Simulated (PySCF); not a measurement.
CHN, charge -1, doublet, at the geometry of the source list (a state made from the parent by changing its charge; the spin is typed, not shown lowest) (in this run its highest filled SCF level lies above zero, so its values depend strongly on the basis, on diffuse functions most of all), with bond 3-2 at 1.6 times its length; PySCF with TPSS/aug-cc-pVDZ.

The PySCF input:
```python
from pyscf import gto, scf, dft

mol = gto.Mole()
mol.atom = '''
    C     1.088800    0.186900    0.000000
    N    -0.052700   -0.009000    0.000000
    H    -1.626300   -0.279240    0.000000
'''
mol.basis = 'aug-cc-pvdz'
mol.charge = -1
mol.spin = 1
mol.verbose = 4
mol.build()

mf = dft.UKS(mol)
mf.xc = 'tpss'
mf.diis_space = 4
mf.kernel()
```

Output, abridged:

```
PySCF version 2.14.0

[INPUT] verbose = 4
[INPUT] num. atoms = 3
[INPUT] num. electrons = 15
[INPUT] charge = -1
[INPUT] spin (= nelec alpha-beta = 2S) = 1
[INPUT] symmetry False subgroup None
[INPUT] Mole.unit = angstrom
[INPUT] Symbol           X                Y                Z      unit          X                Y                Z       unit  Magmom
[INPUT]  1 C      1.088800000000   0.186900000000   0.000000000000 AA    2.057533804426   0.353189812681   0.000000000000 Bohr   0.0
[INPUT]  2 N     -0.052700000000  -0.009000000000   0.000000000000 AA   -0.099588566765  -0.017007535121   0.000000000000 Bohr   0.0
[INPUT]  3 H     -1.626300000000  -0.279240000000   0.000000000000 AA   -3.073261596380  -0.527687123024   0.000000000000 Bohr   0.0

nuclear repulsion = 22.6624179819968
number of shells = 21
number of NR pGTOs = 81
number of NR cGTOs = 55
basis = aug-cc-pvdz
ecp = {}

******** <class 'pyscf.dft.uks.UKS'> ********
method = UKS
initial guess = minao
damping factor = 0
level_shift factor = 0
DIIS = <class 'pyscf.scf.diis.CDIIS'>
diis_start_cycle = 1
diis_space = 4
diis_damp = 0
SCF conv_tol = 1e-09
SCF conv_tol_grad = None
SCF max_cycles = 50
direct_scf = True
direct_scf_tol = 1e-13
number electrons alpha = 8  beta = 7
XC library pyscf.dft.libxc version 7.1.2
    S. Lehtola, C. Steigemann, M. J. T. Oliveira, and M. A. L. Marques,  SoftwareX 7, 1–5 (2018)
XC functionals = tpss
    J. Tao, J. P. Perdew, V. N. Staroverov, and G. E. Scuseria,  Phys. Rev. Lett. 91, 146401 (2003)
    J. P. Perdew, J. Tao, V. N. Staroverov, and G. E. Scuseria,  J. Chem. Phys. 120, 6898 (2004)
    J. Tao, J. P. Perdew, V. N. Staroverov, and G. E. Scuseria,  Phys. Rev. Lett. 91, 146401 (2003)
    J. P. Perdew, J. Tao, V. N. Staroverov, and G. E. Scuseria,  J. Chem. Phys. 120, 6898 (2004)
radial grids:
    Treutler-Ahlrichs [JCP 102, 346 (1995); DOI:10.1063/1.469408] (M4) radial grids

becke partition: Becke, JCP 88, 2547 (1988); DOI:10.1063/1.454033
pruning grids: <function nwchem_prune>
grids dens level: 3
symmetrized grids: False
atomic radii adjust function: <function treutler_atomic_radii_adjust>
small_rho_cutoff = 0
Set gradient conv threshold to 3.16228e-05
tot grids = 37832
init E= -93.4098239468511

cycle= 1 E= -93.3345986587958  delta_E= 0.0752  |g|= 0.275  |ddm|= 1.63
cycle= 2 E= -93.0918237371598  delta_E= 0.243  |g|= 0.693  |ddm|= 13.3
cycle= 3 E= -93.3777140905707  delta_E= -0.286  |g|= 0.154  |ddm|=   12
cycle= 4 E= -93.3879008528771  delta_E= -0.0102  |g|= 0.053  |ddm|= 0.202
cycle= 5 E= -93.3894735487401  delta_E= -0.00157  |g|= 0.00438  |ddm|= 0.14
cycle= 6 E= -93.3894937676393  delta_E= -2.02e-05  |g|= 0.00184  |ddm|= 0.0531
cycle= 7 E= -93.3894980713029  delta_E= -4.3e-06  |g|= 0.000718  |ddm|= 0.0397
cycle= 8 E= -93.3894984447621  delta_E= -3.73e-07  |g|= 0.000532  |ddm|= 0.00731
cycle= 9 E= -93.3894986412498  delta_E= -1.96e-07  |g|= 0.000192  |ddm|= 0.00165
cycle= 10 E= -93.3894986572546  delta_E= -1.6e-08  |g|= 0.000189  |ddm|= 0.00164
cycle= 11 E= -93.3894986820957  delta_E= -2.48e-08  |g|= 7.68e-05  |ddm|= 0.000337
cycle= 12 E= -93.3894986859916  delta_E= -3.9e-09  |g|= 5.37e-05  |ddm|= 0.000892
cycle= 13 E= -93.3894986875598  delta_E= -1.57e-09  |g|= 4.07e-05  |ddm|= 0.000641
cycle= 14 E= -93.3894986884971  delta_E= -9.37e-10  |g|= 1.13e-05  |ddm|= 5.3e-05
Extra cycle  E= -93.3894986885669  delta_E= -6.99e-11  |g|= 1.59e-05  |ddm|= 0.000139
converged SCF energy = -93.3894986885669  <S^2> = 0.75542252  2S+1 = 2.0054152
```
